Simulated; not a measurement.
P:
```xyz
4
Lattice="1.6617 -5.0988 0.0000 1.6617 5.0988 0.0000 0.0000 0.0000 4.1599" Properties=species:S:1:pos:R:3 pbc="T T T"
P      1.6617     1.0852     2.3781
P      1.6617    -1.0852     1.7818
P      1.6617    -4.0136     3.8617
P      1.6617     4.0136     0.2982
```

Relaxed with PBE+D3(BJ). Special points in fractions of this cell's reciprocal vectors: Γ (0.000, 0.000, 0.000); Y (-0.500, 0.500, 0.000); C0 (-0.277, 0.723, 0.000); Σ0 (0.277, 0.277, 0.000); Z (0.000, 0.000, 0.500); A0 (0.277, 0.277, 0.500); E0 (-0.277, 0.723, 0.500); T (-0.500, 0.500, 0.500); S (0.000, 0.500, 0.000); R (0.000, 0.500, 0.500).

Question: List the band energies nearest the Fermi level at these points for PBE+D3(BJ) (plane waves, PAW).

Answer: In eV from the Fermi level; about four levels below and three above (degenerate sets whole), none deeper than 8.9 eV; points with the same levels are listed once.

| k | below | above |
|---|---|---|
| Γ | -4.12 -2.89 -2.70 -1.38 | 1.02 1.21 1.86 |
| Y | -4.40 -2.20 -1.84 -0.40 | 0.45 0.64 2.42 |
| C0 | -3.66 -3.22 -2.84 -2.11 | 0.55 0.62 1.21 |
| Z | -3.12 -3.12 -0.88 -0.88 | 1.44 1.44 2.18 2.18 |
| A0 | -4.71 -4.71 -2.15 -2.15 | 2.03 2.03 4.10 4.10 |
| T | -2.44 -2.44 -1.26 -1.26 | 1.29 1.29 2.71 2.71 |
| S | -3.21 -3.21 -2.66 -2.66 | 0.77 0.77 1.07 1.07 |
| R | -5.78 -5.78 -2.12 -2.12 | 1.58 1.58 4.74 4.74 |

Space group Cmce (black phosphorus). The PBE+D3(BJ) relaxation kept the symmetry of its start. The measured gap is 0.35 eV (temperature not stated; as given in arXiv:1807.05623), which this level misses. The Fermi level of a semimetal is unsure by some 0.05 eV on such meshes.

Potentials: the earlier of the program's two PAW sets.
